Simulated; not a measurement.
# Al2P (quartet): SPW92, PBE, r2SCAN, PBE0, B3LYP, r2SCANh over vertical spin and charge gaps and displaced geometries, cc-pVDZ

How well do these functionals follow the top wave-function level for Al2P (quartet) over vertical spin and charge gaps and displaced geometries?

The runs use an electronic-structure code, Gaussian basis; cc-pVDZ, all electrons in the functionals.

The runs, in order: SPW92, PBE, r2SCAN, PBE0, B3LYP, r2SCANh, at charge 0, quartet; charge 0, doublet; charge 0, sextet; charge 1, triplet; charge 1, quintet; displaced geometry v1; displaced geometry v2 (not every functional at every point).

38 further runs of the same task are left out: 14 for a known fault of the program, 11 that didn't finish, 13 set aside as unsound or not needed.

## Step 1: The geometry

The geometry is a PBE0/def2-TZVP stationary point (not a proven minimum).

3 atoms, charge 0, spin multiplicity 4.

Atoms are counted from 1 here; the program's logs count them from 0.

Bond lengths: Al1–P2 2.259 Å, Al1–Al3 2.665 Å, P2–Al3 2.259 Å. Angles: P2–Al1–Al3 53.9°, Al1–P2–Al3 72.3°, Al1–Al3–P2 53.9°.

Coordinates:

```tsv
atom	x (Å)	y (Å)	z (Å)
Al1	0.0000	-0.6653	-1.3327
P2	0.0000	1.1591	0.0000
Al3	0.0000	-0.6653	1.3327
```

No dispersion term is added. B3LYP takes the VWN-RPA correlation.

The geometry shown and the zero of energy belong to the point charge 0, quartet. The yardstick, UCCSDT(Q), and other wave-function levels (R restricted, U unrestricted, valence and pair active spaces) come from earlier runs.

## Step 2: SPW92, charge 0, quartet

Contents of in.yaml:

```yaml
crystal:
  periodic: [false, false, false]
  atoms:
    - {symbol: Al, position_ang: [0.000000, -0.665301, -1.332700]}
    - {symbol: P, position_ang: [0.000000, 1.159099, 0.000000]}
    - {symbol: Al, position_ang: [0.000000, -0.665301, 1.332700]}
basis:
  gaussian: {orbitals: cc-pVDZ}
magnetization: {spin_polarized: true, initial_magnetization: 3}
hamiltonian: {xc: {name: SPW92}}
```

The run is started by

```
dft run in.yaml --threads 1 --pin off --events-out ev --progress --plain --max-ram 2393MiB
```

Log, shortened:

```text
Functional definition: SPW92
  name "SPW92"
  cite "Dirac, Proc. Camb. Phil. Soc. 26, 376 (1930) doi:10.1017/S0305004100016108"
  cite "Slater, Phys. Rev. 81, 385 (1951) doi:10.1103/PhysRev.81.385"
  cite "Perdew & Wang, Phys. Rev. B 45, 13244 (1992) doi:10.1103/PhysRevB.45.13244"
[...]
556 factors; integrals over basis functions are off by at most 7.3e-4 eV
[...]
mean field -22389.11704084 eV, -822.7848753624 hartree, gradient 1.7e-5 eV, S^2 3.752999; 11 other end points of the search recorded, 0 dependent functions left out
reference -22389.11706869 eV, -822.7848763857 hartree; 22, 19 occupied and 32, 35 virtual orbitals, 556 factors
Total energy: -22389.11706869 eV, -822.7848763857 hartree
```

It took 8.5 s on 1 thread of AMD EPYC, shared host.

From the report: ⟨S²⟩ of the determinant 3.753 (pure quartet: 3.75).

## Step 3: SPW92, charge 0, doublet

Edit in.yaml of step 2 so:

```diff
@@ -8,3 +8,3 @@
   gaussian: {orbitals: cc-pVDZ}
-magnetization: {spin_polarized: true, initial_magnetization: 3}
+magnetization: {spin_polarized: true, initial_magnetization: 1}
 hamiltonian: {xc: {name: SPW92}}
```

Launched as before.

Log, shortened:

```text
Functional definition: SPW92
  name "SPW92"
  cite "Dirac, Proc. Camb. Phil. Soc. 26, 376 (1930) doi:10.1017/S0305004100016108"
  cite "Slater, Phys. Rev. 81, 385 (1951) doi:10.1103/PhysRev.81.385"
  cite "Perdew & Wang, Phys. Rev. B 45, 13244 (1992) doi:10.1103/PhysRevB.45.13244"
[...]
556 factors; integrals over basis functions are off by at most 7.3e-4 eV
[...]
mean field -22390.10070689 eV, -822.8210244229 hartree, gradient 4.1e-5 eV, S^2 0.753338; 14 other end points of the search recorded, 0 dependent functions left out
reference -22390.10073497 eV, -822.8210254547 hartree; 21, 20 occupied and 33, 34 virtual orbitals, 556 factors
Total energy: -22390.10073497 eV, -822.8210254547 hartree
```

Run time: 11 s. Hardware: 1 thread of AMD EPYC, shared host.

From the report: ⟨S²⟩ of the determinant 0.753 (pure doublet: 0.75).

From charge 0, quartet: -22.7 kcal/mol.

## Step 4: PBE, charge 0, quartet

Edit in.yaml of step 3 so:

```diff
@@ -8,3 +8,4 @@
   gaussian: {orbitals: cc-pVDZ}
-magnetization: {spin_polarized: true, initial_magnetization: 1}
-hamiltonian: {xc: {name: SPW92}}
+magnetization: {spin_polarized: true, initial_magnetization: 3}
+hamiltonian: {xc: {name: PBE}}
+output: {orbitals: {seedname: orbitals}}
```

Same command.

Log, shortened:

```text
Functional definition: PBE
  name "PBE"
  cite "Perdew, Burke & Ernzerhof, Phys. Rev. Lett. 77, 3865 (1996) doi:10.1103/PhysRevLett.77.3865"
  parent pbe
[...]
556 factors; integrals over basis functions are off by at most 7.3e-4 eV
[...]
mean field -22469.03899652 eV, -825.7219530606 hartree, gradient 7.2e-5 eV, S^2 3.756454; 10 other end points of the search recorded, 0 dependent functions left out
reference -22469.03902917 eV, -825.7219542604 hartree; 22, 19 occupied and 32, 35 virtual orbitals, 556 factors
Total energy: -22469.03902917 eV, -825.7219542604 hartree
```

It took 16 s on 1 thread of AMD EPYC, shared host.

From the report: ⟨S²⟩ of the determinant 3.756 (pure quartet: 3.75).

## Step 5: PBE, charge 0, doublet

Edit in.yaml of step 4 so:

```diff
@@ -8,3 +8,3 @@
   gaussian: {orbitals: cc-pVDZ}
-magnetization: {spin_polarized: true, initial_magnetization: 3}
+magnetization: {spin_polarized: true, initial_magnetization: 1}
 hamiltonian: {xc: {name: PBE}}
```

Same command.

Log, shortened:

```text
Functional definition: PBE
  name "PBE"
  cite "Perdew, Burke & Ernzerhof, Phys. Rev. Lett. 77, 3865 (1996) doi:10.1103/PhysRevLett.77.3865"
  parent pbe
[...]
556 factors; integrals over basis functions are off by at most 7.3e-4 eV
[...]
mean field -22469.86645822 eV, -825.7523617172 hartree, gradient 6.6e-6 eV, S^2 0.763735; 14 other end points of the search recorded, 0 dependent functions left out
reference -22469.86648828 eV, -825.7523628217 hartree; 21, 20 occupied and 33, 34 virtual orbitals, 556 factors
Total energy: -22469.86648828 eV, -825.7523628217 hartree
```

Run time: 26 s. Hardware: 1 thread of AMD EPYC, shared host.

From the report: ⟨S²⟩ of the determinant 0.764 (pure doublet: 0.75).

From charge 0, quartet: -19.1 kcal/mol.

## Step 6: PBE, charge 0, sextet

Edit in.yaml of step 5 so:

```diff
@@ -8,3 +8,3 @@
   gaussian: {orbitals: cc-pVDZ}
-magnetization: {spin_polarized: true, initial_magnetization: 1}
+magnetization: {spin_polarized: true, initial_magnetization: 5}
 hamiltonian: {xc: {name: PBE}}
```

Same command.

Log, shortened:

```text
Functional definition: PBE
  name "PBE"
  cite "Perdew, Burke & Ernzerhof, Phys. Rev. Lett. 77, 3865 (1996) doi:10.1103/PhysRevLett.77.3865"
  parent pbe
[...]
556 factors; integrals over basis functions are off by at most 7.3e-4 eV
[...]
mean field -22466.40203601 eV, -825.6250465492 hartree, gradient 2.3e-5 eV, S^2 8.753087; 5 other end points of the search recorded, 0 dependent functions left out
reference -22466.40207101 eV, -825.6250478354 hartree; 23, 18 occupied and 31, 36 virtual orbitals, 556 factors
Total energy: -22466.40207101 eV, -825.6250478354 hartree
```

Run time: 10 s. Hardware: 1 thread of AMD EPYC, shared host.

From the report: ⟨S²⟩ of the determinant 8.753 (pure sextet: 8.75).

From charge 0, quartet: +60.8 kcal/mol.

## Step 7: PBE, charge 1, triplet

Edit in.yaml of step 6 so:

```diff
@@ -8,3 +8,4 @@
   gaussian: {orbitals: cc-pVDZ}
-magnetization: {spin_polarized: true, initial_magnetization: 5}
+total_charge: 1
+magnetization: {spin_polarized: true, initial_magnetization: 2}
 hamiltonian: {xc: {name: PBE}}
```

Launched as before.

Log, shortened:

```text
Functional definition: PBE
  name "PBE"
  cite "Perdew, Burke & Ernzerhof, Phys. Rev. Lett. 77, 3865 (1996) doi:10.1103/PhysRevLett.77.3865"
  parent pbe
[...]
556 factors; integrals over basis functions are off by at most 7.3e-4 eV
[...]
mean field -22462.40991121 eV, -825.4783386685 hartree, gradient 4.3e-5 eV, S^2 2.010489; 12 other end points of the search recorded, 0 dependent functions left out
reference -22462.40994456 eV, -825.4783398944 hartree; 21, 19 occupied and 33, 35 virtual orbitals, 556 factors
Total energy: -22462.40994456 eV, -825.4783398944 hartree
```

It took 25 s on 1 thread of AMD EPYC, shared host.

From the report: ⟨S²⟩ of the determinant 2.010 (pure triplet: 2.00).

From charge 0, quartet: +152.9 kcal/mol.

## Step 8: PBE, charge 1, quintet

Edit in.yaml of step 7 so:

```diff
@@ -9,3 +9,3 @@
 total_charge: 1
-magnetization: {spin_polarized: true, initial_magnetization: 2}
+magnetization: {spin_polarized: true, initial_magnetization: 4}
 hamiltonian: {xc: {name: PBE}}
```

Launched as before.

Log, shortened:

```text
Functional definition: PBE
  name "PBE"
  cite "Perdew, Burke & Ernzerhof, Phys. Rev. Lett. 77, 3865 (1996) doi:10.1103/PhysRevLett.77.3865"
  parent pbe
[...]
556 factors; integrals over basis functions are off by at most 7.3e-4 eV
[...]
mean field -22460.72589126 eV, -825.4164520770 hartree, gradient 1.4e-5 eV, S^2 6.003391; 3 other end points of the search recorded, 0 dependent functions left out
reference -22460.72592796 eV, -825.4164534255 hartree; 22, 18 occupied and 32, 36 virtual orbitals, 556 factors
Total energy: -22460.72592796 eV, -825.4164534255 hartree
```

Wall time 7.5 s (1 thread of AMD EPYC, shared host).

From the report: ⟨S²⟩ of the determinant 6.003 (pure quintet: 6.00).

From charge 0, quartet: +191.7 kcal/mol.

## Step 9: PBE, displaced geometry v1

Contents of in.yaml:

```yaml
crystal:
  periodic: [false, false, false]
  atoms:
    - {symbol: Al, position_ang: [-0.014668, -0.673127, -1.311553]}
    - {symbol: P, position_ang: [-0.015501, 1.135131, 0.009994]}
    - {symbol: Al, position_ang: [0.032463, -0.629959, 1.300081]}
basis:
  gaussian: {orbitals: cc-pVDZ}
magnetization: {spin_polarized: true, initial_magnetization: 3}
hamiltonian: {xc: {name: PBE}}
output: {orbitals: {seedname: orbitals}}
```

The command is unchanged.

Log, shortened:

```text
Functional definition: PBE
  name "PBE"
  cite "Perdew, Burke & Ernzerhof, Phys. Rev. Lett. 77, 3865 (1996) doi:10.1103/PhysRevLett.77.3865"
  parent pbe
[...]
556 factors; integrals over basis functions are off by at most 6.1e-4 eV
[...]
mean field -22468.95413700 eV, -825.7188345305 hartree, gradient 3.4e-5 eV, S^2 3.756191; 7 other end points of the search recorded, 0 dependent functions left out
reference -22468.95416967 eV, -825.7188357314 hartree; 22, 19 occupied and 32, 35 virtual orbitals, 556 factors
Total energy: -22468.95416967 eV, -825.7188357314 hartree
```

Run time: 14 s. Hardware: 1 thread of AMD EPYC, shared host.

From the report: ⟨S²⟩ of the determinant 3.756 (pure quartet: 3.75).

From charge 0, quartet: +2.0 kcal/mol.

## Step 10: PBE, displaced geometry v2

Contents of in.yaml:

```yaml
crystal:
  periodic: [false, false, false]
  atoms:
    - {symbol: Al, position_ang: [0.088160, -0.660714, -1.338012]}
    - {symbol: P, position_ang: [-0.076715, 1.172059, 0.006282]}
    - {symbol: Al, position_ang: [-0.000094, -0.684764, 1.330801]}
basis:
  gaussian: {orbitals: cc-pVDZ}
magnetization: {spin_polarized: true, initial_magnetization: 3}
hamiltonian: {xc: {name: PBE}}
output: {orbitals: {seedname: orbitals}}
```

Same command.

Log, shortened:

```text
Functional definition: PBE
  name "PBE"
  cite "Perdew, Burke & Ernzerhof, Phys. Rev. Lett. 77, 3865 (1996) doi:10.1103/PhysRevLett.77.3865"
  parent pbe
[...]
556 factors; integrals over basis functions are off by at most 6.4e-4 eV
[...]
mean field -22469.05337706 eV, -825.7224815355 hartree, gradient 4.0e-5 eV, S^2 3.756593; 7 other end points of the search recorded, 0 dependent functions left out
reference -22469.05340967 eV, -825.7224827339 hartree; 22, 19 occupied and 32, 35 virtual orbitals, 556 factors
Total energy: -22469.05340967 eV, -825.7224827339 hartree
```

Run time: 16 s. Hardware: 1 thread of AMD EPYC, shared host.

From the report: ⟨S²⟩ of the determinant 3.757 (pure quartet: 3.75).

From charge 0, quartet: -0.3 kcal/mol.

## Step 11: r2SCAN, charge 0, quartet

Contents of in.yaml:

```yaml
crystal:
  periodic: [false, false, false]
  atoms:
    - {symbol: Al, position_ang: [0.000000, -0.665301, -1.332700]}
    - {symbol: P, position_ang: [0.000000, 1.159099, 0.000000]}
    - {symbol: Al, position_ang: [0.000000, -0.665301, 1.332700]}
basis:
  gaussian: {orbitals: cc-pVDZ}
magnetization: {spin_polarized: true, initial_magnetization: 3}
hamiltonian: {xc: {name: r2SCAN}}
output: {forces: true}
```

Same command.

Log:

```text
Functional definition: r2SCAN
  name "r2SCAN"
  cite "Furness, Kaplan, Ning, Perdew & Sun, J. Phys. Chem. Lett. 11, 8208 (2020) doi:10.1021/acs.jpclett.0c02405"
  cite "Furness, Kaplan, Ning, Perdew & Sun, J. Phys. Chem. Lett. 11, 9248 (2020) doi:10.1021/acs.jpclett.0c03077"
  parent r2scan
  parameter k0 = 0.174
  parameter k1 = 0.065
  parameter a1 = 4.9479
  exchange = r2scan_x(k0 = k0, k1 = k1, a1 = a1)
  correlation = r2scan_c
556 factors; integrals over basis functions are off by at most 7.3e-4 eV
mean field evaluation 1: about -22475.7942 eV, gradient 1.7e1 eV
mean field evaluation 2: about -22458.3612 eV, gradient 4.3e1 eV
mean field evaluation 4: about -22478.4188 eV, gradient 2.8e0 eV
mean field evaluation 8: about -22478.4917 eV, gradient 3.3e-2 eV
mean field evaluation 16: about -22478.4917 eV, gradient 1.7e-5 eV
mean field evaluation 32: about -22477.3454 eV, gradient 5.4e0 eV
mean field -22478.49171652 eV, -826.0693341133 hartree, gradient 1.9e-5 eV, S^2 3.762880; 5 other end points of the search recorded, 0 dependent functions left out
the calculation of the forces begins
reference -22478.49172997 eV, -826.0693346074 hartree; 22, 19 occupied and 32, 35 virtual orbitals, 556 factors
Total energy: -22478.49172997 eV, -826.0693346074 hartree
Atom 0 at     0.000000    -0.665301    -1.332700 Å, force    -0.000000    -0.164452    -0.174929 eV/Å
Atom 1 at     0.000000     1.159099     0.000000 Å, force     0.000000     0.328905     0.000000 eV/Å
Atom 2 at     0.000000    -0.665301     1.332700 Å, force    -0.000000    -0.164452     0.174929 eV/Å
Dipole moment:     0.000000    -0.395018     0.000000 e Å
```

Run time: 21 s. Hardware: 1 thread of AMD EPYC, shared host.

From the report: ⟨S²⟩ of the determinant 3.763 (pure quartet: 3.75).

## Step 12: r2SCAN, charge 0, doublet

Edit in.yaml of step 11 so:

```diff
@@ -8,3 +8,3 @@
   gaussian: {orbitals: cc-pVDZ}
-magnetization: {spin_polarized: true, initial_magnetization: 3}
+magnetization: {spin_polarized: true, initial_magnetization: 1}
 hamiltonian: {xc: {name: r2SCAN}}
```

Launched as before.

Log:

```text
Functional definition: r2SCAN
  name "r2SCAN"
  cite "Furness, Kaplan, Ning, Perdew & Sun, J. Phys. Chem. Lett. 11, 8208 (2020) doi:10.1021/acs.jpclett.0c02405"
  cite "Furness, Kaplan, Ning, Perdew & Sun, J. Phys. Chem. Lett. 11, 9248 (2020) doi:10.1021/acs.jpclett.0c03077"
  parent r2scan
  parameter k0 = 0.174
  parameter k1 = 0.065
  parameter a1 = 4.9479
  exchange = r2scan_x(k0 = k0, k1 = k1, a1 = a1)
  correlation = r2scan_c
556 factors; integrals over basis functions are off by at most 7.3e-4 eV
mean field evaluation 1: about -22475.3417 eV, gradient 2.1e1 eV
mean field evaluation 2: about -22437.7441 eV, gradient 5.7e1 eV
mean field evaluation 4: about -22478.6950 eV, gradient 6.8e0 eV
mean field evaluation 8: about -22479.1437 eV, gradient 1.3e-1 eV
mean field evaluation 16: about -22479.1473 eV, gradient 2.4e-3 eV
mean field evaluation 32: about -22477.2521 eV, gradient 6.2e0 eV
mean field evaluation 64: about -22478.4828 eV, gradient 3.3e-1 eV
mean field evaluation 96: about -22477.1246 eV, gradient 6.8e0 eV
mean field evaluation 128: about -22477.8088 eV, gradient 1.5e-1 eV
mean field -22479.14728634 eV, -826.0934258597 hartree, gradient 1.0e-5 eV, S^2 0.865916; 17 other end points of the search recorded, 0 dependent functions left out
the calculation of the forces begins
reference -22479.14729884 eV, -826.0934263190 hartree; 21, 20 occupied and 33, 34 virtual orbitals, 556 factors
Total energy: -22479.14729884 eV, -826.0934263190 hartree
Atom 0 at     0.000000    -0.665301    -1.332700 Å, force     0.000000    -0.048470    -0.043240 eV/Å
Atom 1 at     0.000000     1.159099     0.000000 Å, force    -0.000000     0.096941     0.000000 eV/Å
Atom 2 at     0.000000    -0.665301     1.332700 Å, force     0.000000    -0.048470     0.043240 eV/Å
Dipole moment:     0.000000    -0.294338     0.000000 e Å
```

Wall time 67 s (1 thread of AMD EPYC, shared host).

From the report: ⟨S²⟩ of the determinant 0.866 (pure doublet: 0.75).

From charge 0, quartet: -15.1 kcal/mol.

## Step 13: r2SCAN, charge 0, sextet

Edit in.yaml of step 12 so:

```diff
@@ -8,3 +8,3 @@
   gaussian: {orbitals: cc-pVDZ}
-magnetization: {spin_polarized: true, initial_magnetization: 1}
+magnetization: {spin_polarized: true, initial_magnetization: 5}
 hamiltonian: {xc: {name: r2SCAN}}
```

Same command.

Log:

```text
Functional definition: r2SCAN
  name "r2SCAN"
  cite "Furness, Kaplan, Ning, Perdew & Sun, J. Phys. Chem. Lett. 11, 8208 (2020) doi:10.1021/acs.jpclett.0c02405"
  cite "Furness, Kaplan, Ning, Perdew & Sun, J. Phys. Chem. Lett. 11, 9248 (2020) doi:10.1021/acs.jpclett.0c03077"
  parent r2scan
  parameter k0 = 0.174
  parameter k1 = 0.065
  parameter a1 = 4.9479
  exchange = r2scan_x(k0 = k0, k1 = k1, a1 = a1)
  correlation = r2scan_c
556 factors; integrals over basis functions are off by at most 7.3e-4 eV
mean field evaluation 1: about -22475.0220 eV, gradient 9.6e0 eV
mean field evaluation 2: about -22474.3667 eV, gradient 1.3e1 eV
mean field evaluation 4: about -22475.9485 eV, gradient 7.8e-1 eV
mean field evaluation 8: about -22475.9547 eV, gradient 7.5e-3 eV
mean field evaluation 16: about -22474.2864 eV, gradient 2.3e0 eV
mean field evaluation 32: about -22475.1841 eV, gradient 3.1e0 eV
mean field -22475.95473781 eV, -825.9761018652 hartree, gradient 6.1e-5 eV, S^2 8.757344; 5 other end points of the search recorded, 0 dependent functions left out
the calculation of the forces begins
reference -22475.95475136 eV, -825.9761023632 hartree; 23, 18 occupied and 31, 36 virtual orbitals, 556 factors
Total energy: -22475.95475136 eV, -825.9761023632 hartree
Atom 0 at     0.000000    -0.665301    -1.332700 Å, force     0.000000    -1.786093    -0.752090 eV/Å
Atom 1 at     0.000000     1.159099     0.000000 Å, force    -0.000000     3.572186     0.000000 eV/Å
Atom 2 at     0.000000    -0.665301     1.332700 Å, force    -0.000000    -1.786093     0.752090 eV/Å
Dipole moment:     0.000000    -0.074566     0.000000 e Å
```

Run time: 23 s. Hardware: 1 thread of AMD EPYC, shared host.

From the report: ⟨S²⟩ of the determinant 8.757 (pure sextet: 8.75).

From charge 0, quartet: +58.5 kcal/mol.

## Step 14: r2SCAN, charge 1, triplet

Edit in.yaml of step 13 so:

```diff
@@ -8,3 +8,4 @@
   gaussian: {orbitals: cc-pVDZ}
-magnetization: {spin_polarized: true, initial_magnetization: 5}
+total_charge: 1
+magnetization: {spin_polarized: true, initial_magnetization: 2}
 hamiltonian: {xc: {name: r2SCAN}}
```

The command is unchanged.

Log:

```text
Functional definition: r2SCAN
  name "r2SCAN"
  cite "Furness, Kaplan, Ning, Perdew & Sun, J. Phys. Chem. Lett. 11, 8208 (2020) doi:10.1021/acs.jpclett.0c02405"
  cite "Furness, Kaplan, Ning, Perdew & Sun, J. Phys. Chem. Lett. 11, 9248 (2020) doi:10.1021/acs.jpclett.0c03077"
  parent r2scan
  parameter k0 = 0.174
  parameter k1 = 0.065
  parameter a1 = 4.9479
  exchange = r2scan_x(k0 = k0, k1 = k1, a1 = a1)
  correlation = r2scan_c
556 factors; integrals over basis functions are off by at most 7.3e-4 eV
mean field evaluation 1: about -22461.8300 eV, gradient 3.3e1 eV
mean field evaluation 2: about -22400.7812 eV, gradient 6.8e1 eV
mean field evaluation 4: about -22469.7779 eV, gradient 1.4e1 eV
mean field evaluation 8: about -22471.7500 eV, gradient 1.3e-1 eV
mean field evaluation 16: about -22471.7510 eV, gradient 5.1e-4 eV
mean field evaluation 32: about -22470.3444 eV, gradient 4.4e-2 eV
mean field -22471.75101974 eV, -825.8216180757 hartree, gradient 6.5e-5 eV, S^2 2.028917; 8 other end points of the search recorded, 0 dependent functions left out
the calculation of the forces begins
reference -22471.75103364 eV, -825.8216185864 hartree; 21, 19 occupied and 33, 35 virtual orbitals, 556 factors
Total energy: -22471.75103364 eV, -825.8216185864 hartree
Atom 0 at     0.000000    -0.665301    -1.332700 Å, force     0.000000     0.121290    -0.748710 eV/Å
Atom 1 at     0.000000     1.159099     0.000000 Å, force    -0.000000    -0.242580    -0.000000 eV/Å
Atom 2 at     0.000000    -0.665301     1.332700 Å, force     0.000000     0.121290     0.748710 eV/Å
Dipole moment:     0.000000    -0.654531     0.000000 e Å
```

Wall time 31 s (1 thread of AMD EPYC, shared host).

From the report: ⟨S²⟩ of the determinant 2.029 (pure triplet: 2.00).

From charge 0, quartet: +155.4 kcal/mol.

## Step 15: r2SCAN, charge 1, quintet

Edit in.yaml of step 14 so:

```diff
@@ -9,4 +9,3 @@
 total_charge: 1
-magnetization: {spin_polarized: true, initial_magnetization: 2}
+magnetization: {spin_polarized: true, initial_magnetization: 4}
 hamiltonian: {xc: {name: r2SCAN}}
-output: {forces: true}
```

Same command.

Log, shortened:

```text
Functional definition: r2SCAN
  name "r2SCAN"
  cite "Furness, Kaplan, Ning, Perdew & Sun, J. Phys. Chem. Lett. 11, 8208 (2020) doi:10.1021/acs.jpclett.0c02405"
  cite "Furness, Kaplan, Ning, Perdew & Sun, J. Phys. Chem. Lett. 11, 9248 (2020) doi:10.1021/acs.jpclett.0c03077"
  parent r2scan
[...]
556 factors; integrals over basis functions are off by at most 7.3e-4 eV
[...]
mean field -22470.17968382 eV, -825.7638725455 hartree, gradient 1.4e-5 eV, S^2 6.008282; 1 other end points of the search recorded, 0 dependent functions left out
reference -22470.17969832 eV, -825.7638730783 hartree; 22, 18 occupied and 32, 36 virtual orbitals, 556 factors
Total energy: -22470.17969832 eV, -825.7638730783 hartree
```

It took 10 s on 1 thread of AMD EPYC, shared host.

From the report: ⟨S²⟩ of the determinant 6.008 (pure quintet: 6.00).

From charge 0, quartet: +191.7 kcal/mol.

(Part 1 of 3 ends here.)
